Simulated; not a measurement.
**NHO (triplet): PBE, BLYP, r2SCAN, B97M-V, PBE0, B3LYP over vertical spin and charge gaps, def2-QZVPP**

Aim: run NHO (triplet) with these functionals over vertical spin and charge gaps, and hold them against the top wave-function level at the same points.

Method: def2-QZVPP, all electrons in the functionals; program: unnamed code, Gaussian basis.

To be run: PBE, BLYP, r2SCAN, B97M-V, PBE0, B3LYP, at charge 0, triplet; charge 0, singlet; charge 0, quintet; charge 1, doublet; charge 1, quartet.

2 further runs of the same task are left out: 2 set aside as unsound or not needed.

### Step 1. The system

The geometry is a PBE0/def2-TZVP stationary point (not a proven minimum).

3 atoms, charge 0, spin multiplicity 3.

Atoms are counted from 1 here; the program's logs count them from 0.

Bond lengths: N1–O2 1.213 Å, N1–H3 1.028 Å. Angles: O2–N1–H3 120.0°.

No dispersion term is added; B97M-V holds VV10 nonlocal correlation. B3LYP takes the VWN-RPA correlation.

The geometry shown and the zero of energy belong to the point charge 0, triplet. The yardstick, UCCSD(T), and other wave-function levels (R restricted, U unrestricted, valence and pair active spaces) come from earlier runs.

### Step 2. PBE, charge 0, triplet

File in.yaml:

```yaml
crystal:
  periodic: [false, false, false]
  atoms:
    - {symbol: N, position_ang: [0.000000, -0.123149, 0.597204]}
    - {symbol: O, position_ang: [0.000000, 0.065186, -0.601149]}
    - {symbol: H, position_ang: [0.000000, 0.676603, 1.243294]}
basis:
  gaussian: {orbitals: "def2-QZVPP.json"}
magnetization: {spin_polarized: true, initial_magnetization: 2}
hamiltonian: {xc: {name: PBE}}
output: {orbitals: {seedname: orbitals}}
```

Run with:

```
> dft run in.yaml --threads 1 --pin off --events-out ev --progress --plain --max-ram 2393MiB
```

The log of the run:

```text
Functional definition: PBE
  name "PBE"
  cite "Perdew, Burke & Ernzerhof, Phys. Rev. Lett. 77, 3865 (1996) doi:10.1103/PhysRevLett.77.3865"
  parent pbe
  parameter kappa = 0.804
  parameter beta = 0.06672455060314922
  exchange = pbe_x(kappa = kappa, mu = beta*pi^2/3)
  correlation = pbe_c(beta = beta)
415 factors; their error is unknown
mean field evaluation 1: about -3545.4831 eV, gradient 2.6e1 eV
mean field evaluation 2: about -3541.9869 eV, gradient 3.8e1 eV
mean field evaluation 4: about -3548.0082 eV, gradient 3.4e0 eV
mean field evaluation 8: about -3548.0457 eV, gradient 3.0e-2 eV
mean field -3548.04565545 eV, -130.3882728859 hartree, gradient 3.4e-5 eV, S^2 2.004160; 0 other end points of the search recorded, 0 dependent functions left out
reference -3548.04568173 eV, -130.3882738518 hartree; 9, 7 occupied and 135, 137 virtual orbitals, 415 factors
Total energy: -3548.04568173 eV, -130.3882738518 hartree
```

Wall time 1.8 s (1 thread of Arm Neoverse V2, shared host).

From the report: ⟨S²⟩ of the determinant 2.004 (pure triplet: 2.00).

### Step 3. PBE, charge 0, singlet

Edit in.yaml of step 2 so:

```diff
@@ -8,3 +8,3 @@
   gaussian: {orbitals: "def2-QZVPP.json"}
-magnetization: {spin_polarized: true, initial_magnetization: 2}
+magnetization: {spin_polarized: true, initial_magnetization: 0}
 hamiltonian: {xc: {name: PBE}}
```

Launched as before.

The log of the run, cut to the lines that bear on the results:

```text
Functional definition: PBE
  name "PBE"
  cite "Perdew, Burke & Ernzerhof, Phys. Rev. Lett. 77, 3865 (1996) doi:10.1103/PhysRevLett.77.3865"
  parent pbe
[...]
415 factors; their error is unknown
[...]
mean field -3548.37008979 eV, -130.4001956283 hartree, gradient 1.6e-5 eV, S^2 0.412105; 6 other end points of the search recorded, 0 dependent functions left out
reference -3548.37011615 eV, -130.4001965967 hartree; 8, 8 occupied and 136, 136 virtual orbitals, 415 factors
Total energy: -3548.37011615 eV, -130.4001965967 hartree
```

Run time: 6.5 s. Hardware: 1 thread of Arm Neoverse V2, shared host.

From the report: ⟨S²⟩ of the determinant 0.412 (pure singlet: 0.00).

From charge 0, triplet: -31.3 kJ/mol.

### Step 4. PBE, charge 0, quintet

Edit in.yaml of step 3 so:

```diff
@@ -8,3 +8,3 @@
   gaussian: {orbitals: "def2-QZVPP.json"}
-magnetization: {spin_polarized: true, initial_magnetization: 0}
+magnetization: {spin_polarized: true, initial_magnetization: 4}
 hamiltonian: {xc: {name: PBE}}
```

Same command.

The log of the run, cut to the lines that bear on the results:

```text
Functional definition: PBE
  name "PBE"
  cite "Perdew, Burke & Ernzerhof, Phys. Rev. Lett. 77, 3865 (1996) doi:10.1103/PhysRevLett.77.3865"
  parent pbe
[...]
415 factors; their error is unknown
[...]
mean field -3537.25446466 eV, -129.9917039391 hartree, gradient 3.3e-6 eV, S^2 6.004214; 6 other end points of the search recorded, 0 dependent functions left out
reference -3537.25449504 eV, -129.9917050556 hartree; 10, 6 occupied and 134, 138 virtual orbitals, 415 factors
Total energy: -3537.25449504 eV, -129.9917050556 hartree
```

Run time: 12 s. Hardware: 1 thread of Arm Neoverse V2, shared host.

From the report: ⟨S²⟩ of the determinant 6.004 (pure quintet: 6.00).

From charge 0, triplet: +1041.2 kJ/mol.

### Step 5. PBE, charge 1, doublet

Edit in.yaml of step 4 so:

```diff
@@ -8,3 +8,4 @@
   gaussian: {orbitals: "def2-QZVPP.json"}
-magnetization: {spin_polarized: true, initial_magnetization: 4}
+total_charge: 1
+magnetization: {spin_polarized: true, initial_magnetization: 1}
 hamiltonian: {xc: {name: PBE}}
```

Launched as before.

The log of the run, cut to the lines that bear on the results:

```text
Functional definition: PBE
  name "PBE"
  cite "Perdew, Burke & Ernzerhof, Phys. Rev. Lett. 77, 3865 (1996) doi:10.1103/PhysRevLett.77.3865"
  parent pbe
[...]
415 factors; their error is unknown
[...]
mean field -3538.18882061 eV, -130.0260408870 hartree, gradient 1.5e-5 eV, S^2 0.751752; 0 other end points of the search recorded, 0 dependent functions left out
reference -3538.18884269 eV, -130.0260416984 hartree; 8, 7 occupied and 136, 137 virtual orbitals, 415 factors
Total energy: -3538.18884269 eV, -130.0260416984 hartree
```

Wall time 2.1 s (1 thread of Arm Neoverse V2, shared host).

From the report: ⟨S²⟩ of the determinant 0.752 (pure doublet: 0.75).

From charge 0, triplet: +951.0 kJ/mol.

### Step 6. PBE, charge 1, quartet

Edit in.yaml of step 5 so:

```diff
@@ -9,3 +9,3 @@
 total_charge: 1
-magnetization: {spin_polarized: true, initial_magnetization: 1}
+magnetization: {spin_polarized: true, initial_magnetization: 3}
 hamiltonian: {xc: {name: PBE}}
```

The command is unchanged.

The log of the run, cut to the lines that bear on the results:

```text
Functional definition: PBE
  name "PBE"
  cite "Perdew, Burke & Ernzerhof, Phys. Rev. Lett. 77, 3865 (1996) doi:10.1103/PhysRevLett.77.3865"
  parent pbe
[...]
415 factors; their error is unknown
[...]
mean field -3533.11599779 eV, -129.8396180867 hartree, gradient 5.0e-6 eV, S^2 3.754322; 4 other end points of the search recorded, 0 dependent functions left out
reference -3533.11602164 eV, -129.8396189631 hartree; 9, 6 occupied and 135, 138 virtual orbitals, 415 factors
Total energy: -3533.11602164 eV, -129.8396189631 hartree
```

Run time: 7 s. Hardware: 1 thread of Arm Neoverse V2, shared host.

From the report: ⟨S²⟩ of the determinant 3.754 (pure quartet: 3.75).

From charge 0, triplet: +1440.5 kJ/mol.

### Step 7. BLYP, charge 0, triplet

File in.yaml:

```yaml
crystal:
  periodic: [false, false, false]
  atoms:
    - {symbol: N, position_ang: [0.000000, -0.123149, 0.597204]}
    - {symbol: O, position_ang: [0.000000, 0.065186, -0.601149]}
    - {symbol: H, position_ang: [0.000000, 0.676603, 1.243294]}
basis:
  gaussian: {orbitals: "def2-QZVPP.json"}
magnetization: {spin_polarized: true, initial_magnetization: 2}
hamiltonian: {xc: {name: BLYP}}
```

Same command.

The log of the run, cut to the lines that bear on the results:

```text
Functional definition: BLYP
  name "BLYP"
  cite "Becke, Phys. Rev. A 38, 3098 (1988) doi:10.1103/PhysRevA.38.3098"
  cite "Lee, Yang & Parr, Phys. Rev. B 37, 785 (1988) doi:10.1103/PhysRevB.37.785"
[...]
415 factors; their error is unknown
[...]
mean field -3551.33035122 eV, -130.5089832293 hartree, gradient 5.7e-5 eV, S^2 2.004717; 0 other end points of the search recorded, 0 dependent functions left out
reference -3551.33058044 eV, -130.5089916528 hartree; 9, 7 occupied and 135, 137 virtual orbitals, 415 factors
Total energy: -3551.33058044 eV, -130.5089916528 hartree
```

It took 1.8 s on 1 thread of Arm Neoverse V2, shared host.

From the report: ⟨S²⟩ of the determinant 2.005 (pure triplet: 2.00).

### Step 8. BLYP, charge 0, singlet

Edit in.yaml of step 7 so:

```diff
@@ -8,3 +8,3 @@
   gaussian: {orbitals: "def2-QZVPP.json"}
-magnetization: {spin_polarized: true, initial_magnetization: 2}
+magnetization: {spin_polarized: true, initial_magnetization: 0}
 hamiltonian: {xc: {name: BLYP}}
```

The command is unchanged.

The log of the run, cut to the lines that bear on the results:

```text
Functional definition: BLYP
  name "BLYP"
  cite "Becke, Phys. Rev. A 38, 3098 (1988) doi:10.1103/PhysRevA.38.3098"
  cite "Lee, Yang & Parr, Phys. Rev. B 37, 785 (1988) doi:10.1103/PhysRevB.37.785"
[...]
415 factors; their error is unknown
[...]
mean field -3551.68701687 eV, -130.5220904500 hartree, gradient 4.8e-5 eV, S^2 0.364341; 7 other end points of the search recorded, 0 dependent functions left out
reference -3551.68725168 eV, -130.5220990793 hartree; 8, 8 occupied and 136, 136 virtual orbitals, 415 factors
Total energy: -3551.68725168 eV, -130.5220990793 hartree
```

Run time: 7.5 s. Hardware: 1 thread of Arm Neoverse V2, shared host.

From the report: ⟨S²⟩ of the determinant 0.364 (pure singlet: 0.00).

From charge 0, triplet: -34.4 kJ/mol.

### Step 9. BLYP, charge 0, quintet

Edit in.yaml of step 8 so:

```diff
@@ -8,3 +8,3 @@
   gaussian: {orbitals: "def2-QZVPP.json"}
-magnetization: {spin_polarized: true, initial_magnetization: 0}
+magnetization: {spin_polarized: true, initial_magnetization: 4}
 hamiltonian: {xc: {name: BLYP}}
```

The command is unchanged.

The log of the run, cut to the lines that bear on the results:

```text
Functional definition: BLYP
  name "BLYP"
  cite "Becke, Phys. Rev. A 38, 3098 (1988) doi:10.1103/PhysRevA.38.3098"
  cite "Lee, Yang & Parr, Phys. Rev. B 37, 785 (1988) doi:10.1103/PhysRevB.37.785"
[...]
415 factors; their error is unknown
[...]
mean field -3540.45607851 eV, -130.1093610780 hartree, gradient 7.4e-6 eV, S^2 6.004541; 6 other end points of the search recorded, 0 dependent functions left out
reference -3540.45632952 eV, -130.1093703024 hartree; 10, 6 occupied and 134, 138 virtual orbitals, 415 factors
Total energy: -3540.45632952 eV, -130.1093703024 hartree
```

Wall time 10 s (1 thread of Arm Neoverse V2, shared host).

From the report: ⟨S²⟩ of the determinant 6.005 (pure quintet: 6.00).

From charge 0, triplet: +1049.2 kJ/mol.

### Step 10. BLYP, charge 1, doublet

Edit in.yaml of step 9 so:

```diff
@@ -8,3 +8,4 @@
   gaussian: {orbitals: "def2-QZVPP.json"}
-magnetization: {spin_polarized: true, initial_magnetization: 4}
+total_charge: 1
+magnetization: {spin_polarized: true, initial_magnetization: 1}
 hamiltonian: {xc: {name: BLYP}}
```

The command is unchanged.

The log of the run, cut to the lines that bear on the results:

```text
Functional definition: BLYP
  name "BLYP"
  cite "Becke, Phys. Rev. A 38, 3098 (1988) doi:10.1103/PhysRevA.38.3098"
  cite "Lee, Yang & Parr, Phys. Rev. B 37, 785 (1988) doi:10.1103/PhysRevB.37.785"
[...]
415 factors; their error is unknown
[...]
mean field -3541.53919391 eV, -130.1491648347 hartree, gradient 3.8e-5 eV, S^2 0.751928; 0 other end points of the search recorded, 0 dependent functions left out
reference -3541.53938710 eV, -130.1491719344 hartree; 8, 7 occupied and 136, 137 virtual orbitals, 415 factors
Total energy: -3541.53938710 eV, -130.1491719344 hartree
```

Wall time 2.3 s (1 thread of Arm Neoverse V2, shared host).

From the report: ⟨S²⟩ of the determinant 0.752 (pure doublet: 0.75).

From charge 0, triplet: +944.7 kJ/mol.

### Step 11. BLYP, charge 1, quartet

Edit in.yaml of step 10 so:

```diff
@@ -9,3 +9,3 @@
 total_charge: 1
-magnetization: {spin_polarized: true, initial_magnetization: 1}
+magnetization: {spin_polarized: true, initial_magnetization: 3}
 hamiltonian: {xc: {name: BLYP}}
```

Launched as before.

The log of the run, cut to the lines that bear on the results:

```text
Functional definition: BLYP
  name "BLYP"
  cite "Becke, Phys. Rev. A 38, 3098 (1988) doi:10.1103/PhysRevA.38.3098"
  cite "Lee, Yang & Parr, Phys. Rev. B 37, 785 (1988) doi:10.1103/PhysRevB.37.785"
[...]
415 factors; their error is unknown
[...]
mean field -3536.41863640 eV, -129.9609878171 hartree, gradient 4.4e-6 eV, S^2 3.754328; 4 other end points of the search recorded, 0 dependent functions left out
reference -3536.41883225 eV, -129.9609950142 hartree; 9, 6 occupied and 135, 138 virtual orbitals, 415 factors
Total energy: -3536.41883225 eV, -129.9609950142 hartree
```

Run time: 7 s. Hardware: 1 thread of Arm Neoverse V2, shared host.

From the report: ⟨S²⟩ of the determinant 3.754 (pure quartet: 3.75).

From charge 0, triplet: +1438.8 kJ/mol.

### Step 12. r2SCAN, charge 0, triplet

Edit in.yaml of step 11 so:

```diff
@@ -8,4 +8,3 @@
   gaussian: {orbitals: "def2-QZVPP.json"}
-total_charge: 1
-magnetization: {spin_polarized: true, initial_magnetization: 3}
-hamiltonian: {xc: {name: BLYP}}
+magnetization: {spin_polarized: true, initial_magnetization: 2}
+hamiltonian: {xc: {name: r2SCAN}}
```

The command is unchanged.

The log of the run, cut to the lines that bear on the results:

```text
Functional definition: r2SCAN
  name "r2SCAN"
  cite "Furness, Kaplan, Ning, Perdew & Sun, J. Phys. Chem. Lett. 11, 8208 (2020) doi:10.1021/acs.jpclett.0c02405"
  cite "Furness, Kaplan, Ning, Perdew & Sun, J. Phys. Chem. Lett. 11, 9248 (2020) doi:10.1021/acs.jpclett.0c03077"
  parent r2scan
[...]
415 factors; their error is unknown
[...]
mean field -3549.94712043 eV, -130.4581504352 hartree, gradient 8.0e-5 eV, S^2 2.009674; 0 other end points of the search recorded, 0 dependent functions left out
reference -3549.94712884 eV, -130.4581507444 hartree; 9, 7 occupied and 135, 137 virtual orbitals, 415 factors
Total energy: -3549.94712884 eV, -130.4581507444 hartree
```

Run time: 3.3 s. Hardware: 1 thread of Arm Neoverse V2, shared host.

From the report: ⟨S²⟩ of the determinant 2.010 (pure triplet: 2.00).

### Step 13. r2SCAN, charge 0, singlet

Edit in.yaml of step 12 so:

```diff
@@ -8,3 +8,3 @@
   gaussian: {orbitals: "def2-QZVPP.json"}
-magnetization: {spin_polarized: true, initial_magnetization: 2}
+magnetization: {spin_polarized: true, initial_magnetization: 0}
 hamiltonian: {xc: {name: r2SCAN}}
```

Launched as before.

The log of the run, cut to the lines that bear on the results:

```text
Functional definition: r2SCAN
  name "r2SCAN"
  cite "Furness, Kaplan, Ning, Perdew & Sun, J. Phys. Chem. Lett. 11, 8208 (2020) doi:10.1021/acs.jpclett.0c02405"
  cite "Furness, Kaplan, Ning, Perdew & Sun, J. Phys. Chem. Lett. 11, 9248 (2020) doi:10.1021/acs.jpclett.0c03077"
  parent r2scan
[...]
415 factors; their error is unknown
[...]
mean field -3550.11445537 eV, -130.4642998807 hartree, gradient 7.9e-5 eV, S^2 0.525947; 5 other end points of the search recorded, 0 dependent functions left out
reference -3550.11446373 eV, -130.4643001881 hartree; 8, 8 occupied and 136, 136 virtual orbitals, 415 factors
Total energy: -3550.11446373 eV, -130.4643001881 hartree
```

Wall time 14 s (1 thread of Arm Neoverse V2, shared host).

From the report: ⟨S²⟩ of the determinant 0.526 (pure singlet: 0.00). The determinant is far from a pure spin state, so its energy mixes those of several spin states (harmless only where they are near-degenerate, as at dissociation).

From charge 0, triplet: -16.1 kJ/mol.

### Step 14. r2SCAN, charge 0, quintet

Edit in.yaml of step 13 so:

```diff
@@ -8,3 +8,3 @@
   gaussian: {orbitals: "def2-QZVPP.json"}
-magnetization: {spin_polarized: true, initial_magnetization: 0}
+magnetization: {spin_polarized: true, initial_magnetization: 4}
 hamiltonian: {xc: {name: r2SCAN}}
```

Launched as before.

The log of the run, cut to the lines that bear on the results:

```text
Functional definition: r2SCAN
  name "r2SCAN"
  cite "Furness, Kaplan, Ning, Perdew & Sun, J. Phys. Chem. Lett. 11, 8208 (2020) doi:10.1021/acs.jpclett.0c02405"
  cite "Furness, Kaplan, Ning, Perdew & Sun, J. Phys. Chem. Lett. 11, 9248 (2020) doi:10.1021/acs.jpclett.0c03077"
  parent r2scan
[...]
415 factors; their error is unknown
[...]
mean field -3539.45549010 eV, -130.0725901320 hartree, gradient 2.9e-6 eV, S^2 6.009397; 4 other end points of the search recorded, 0 dependent functions left out
reference -3539.45549964 eV, -130.0725904825 hartree; 10, 6 occupied and 134, 138 virtual orbitals, 415 factors
Total energy: -3539.45549964 eV, -130.0725904825 hartree
```

Run time: 24 s. Hardware: 1 thread of Arm Neoverse V2, shared host.

From the report: ⟨S²⟩ of the determinant 6.009 (pure quintet: 6.00).

From charge 0, triplet: +1012.3 kJ/mol.

### Step 15. r2SCAN, charge 1, doublet

Edit in.yaml of step 14 so:

```diff
@@ -8,3 +8,4 @@
   gaussian: {orbitals: "def2-QZVPP.json"}
-magnetization: {spin_polarized: true, initial_magnetization: 4}
+total_charge: 1
+magnetization: {spin_polarized: true, initial_magnetization: 1}
 hamiltonian: {xc: {name: r2SCAN}}
```

Launched as before.

The log of the run, cut to the lines that bear on the results:

```text
Functional definition: r2SCAN
  name "r2SCAN"
  cite "Furness, Kaplan, Ning, Perdew & Sun, J. Phys. Chem. Lett. 11, 8208 (2020) doi:10.1021/acs.jpclett.0c02405"
  cite "Furness, Kaplan, Ning, Perdew & Sun, J. Phys. Chem. Lett. 11, 9248 (2020) doi:10.1021/acs.jpclett.0c03077"
  parent r2scan
[...]
415 factors; their error is unknown
[...]
mean field -3539.84189289 eV, -130.0867901728 hartree, gradient 2.9e-5 eV, S^2 0.754587; 0 other end points of the search recorded, 0 dependent functions left out
reference -3539.84189949 eV, -130.0867904154 hartree; 8, 7 occupied and 136, 137 virtual orbitals, 415 factors
Total energy: -3539.84189949 eV, -130.0867904154 hartree
```

Run time: 3.9 s. Hardware: 1 thread of Arm Neoverse V2, shared host.

From the report: ⟨S²⟩ of the determinant 0.755 (pure doublet: 0.75).

From charge 0, triplet: +975.0 kJ/mol.

### Step 16. r2SCAN, charge 1, quartet

Edit in.yaml of step 15 so:

```diff
@@ -9,3 +9,3 @@
 total_charge: 1
-magnetization: {spin_polarized: true, initial_magnetization: 1}
+magnetization: {spin_polarized: true, initial_magnetization: 3}
 hamiltonian: {xc: {name: r2SCAN}}
```

The command is unchanged.

The log of the run, cut to the lines that bear on the results:

```text
Functional definition: r2SCAN
  name "r2SCAN"
  cite "Furness, Kaplan, Ning, Perdew & Sun, J. Phys. Chem. Lett. 11, 8208 (2020) doi:10.1021/acs.jpclett.0c02405"
  cite "Furness, Kaplan, Ning, Perdew & Sun, J. Phys. Chem. Lett. 11, 9248 (2020) doi:10.1021/acs.jpclett.0c03077"
  parent r2scan
[...]
415 factors; their error is unknown
[...]
mean field -3535.36746950 eV, -129.9223581461 hartree, gradient 9.5e-6 eV, S^2 3.759146; 4 other end points of the search recorded, 0 dependent functions left out
reference -3535.36747666 eV, -129.9223584092 hartree; 9, 6 occupied and 135, 138 virtual orbitals, 415 factors
Total energy: -3535.36747666 eV, -129.9223584092 hartree
```

Run time: 20 s. Hardware: 1 thread of Arm Neoverse V2, shared host.

From the report: ⟨S²⟩ of the determinant 3.759 (pure quartet: 3.75).

From charge 0, triplet: +1406.7 kJ/mol.

### Step 17. B97M-V, charge 0, triplet

Edit in.yaml of step 16 so:

```diff
@@ -8,4 +8,3 @@
   gaussian: {orbitals: "def2-QZVPP.json"}
-total_charge: 1
-magnetization: {spin_polarized: true, initial_magnetization: 3}
-hamiltonian: {xc: {name: r2SCAN}}
+magnetization: {spin_polarized: true, initial_magnetization: 2}
+hamiltonian: {xc: {name: B97M-V}}
```

Same command.

The log of the run, cut to the lines that bear on the results:

```text
Functional definition: B97M-V
  name "B97M-V"
  cite "Mardirossian & Head-Gordon, J. Chem. Phys. 142, 074111 (2015) doi:10.1063/1.4907719"
  cite "Becke, J. Chem. Phys. 107, 8554 (1997) doi:10.1063/1.475007"
  cite "Vydrov & Van Voorhis, J. Chem. Phys. 133, 244103 (2010) doi:10.1063/1.3521275"
  # Of w^i u^j: cxij and so on, Table III.
[...]
  gx(w, u) = cx00 + cx01*u + cx02*u^2 + (cx10 + cx11*u)*w
[...]
  gos(w, u) = cos00 + cos01*u + cos03*u^3 + cos10*w + cos32*w^3*u^2
[...]
      + integral(e_c_pw_mod_opposite_spin*gos(b97_w_opposite, b97_u_opposite)) + vv10(b, c)
415 factors; their error is unknown
[...]
mean field -3550.56077854 eV, -130.4807019550 hartree, gradient 8.1e-5 eV, S^2 2.008669; 0 other end points of the search recorded, 0 dependent functions left out
reference -3550.56081587 eV, -130.4807033266 hartree; 9, 7 occupied and 135, 137 virtual orbitals, 415 factors
Total energy: -3550.56081587 eV, -130.4807033266 hartree
```

It took 6.5 s on 1 thread of Arm Neoverse V2, shared host.

From the report: ⟨S²⟩ of the determinant 2.009 (pure triplet: 2.00).

### Step 18. B97M-V, charge 0, singlet

Edit in.yaml of step 17 so:

```diff
@@ -8,3 +8,3 @@
   gaussian: {orbitals: "def2-QZVPP.json"}
-magnetization: {spin_polarized: true, initial_magnetization: 2}
+magnetization: {spin_polarized: true, initial_magnetization: 0}
 hamiltonian: {xc: {name: B97M-V}}
```

Same command.

The log of the run, cut to the lines that bear on the results:

```text
Functional definition: B97M-V
  name "B97M-V"
  cite "Mardirossian & Head-Gordon, J. Chem. Phys. 142, 074111 (2015) doi:10.1063/1.4907719"
  cite "Becke, J. Chem. Phys. 107, 8554 (1997) doi:10.1063/1.475007"
  cite "Vydrov & Van Voorhis, J. Chem. Phys. 133, 244103 (2010) doi:10.1063/1.3521275"
  # Of w^i u^j: cxij and so on, Table III.
[...]
  gx(w, u) = cx00 + cx01*u + cx02*u^2 + (cx10 + cx11*u)*w
[...]
  gos(w, u) = cos00 + cos01*u + cos03*u^3 + cos10*w + cos32*w^3*u^2
[...]
      + integral(e_c_pw_mod_opposite_spin*gos(b97_w_opposite, b97_u_opposite)) + vv10(b, c)
415 factors; their error is unknown
[...]
mean field -3550.92072631 eV, -130.4939297913 hartree, gradient 9.7e-6 eV, S^2 0.219093; 6 other end points of the search recorded, 0 dependent functions left out
reference -3550.92076315 eV, -130.4939311451 hartree; 8, 8 occupied and 136, 136 virtual orbitals, 415 factors
Total energy: -3550.92076315 eV, -130.4939311451 hartree
```

Wall time 28 s (1 thread of Arm Neoverse V2, shared host); peak memory 0.26 GiB.

From the report: ⟨S²⟩ of the determinant 0.219 (pure singlet: 0.00).

From charge 0, triplet: -34.7 kJ/mol.

(Continued in part 2 of 2.)
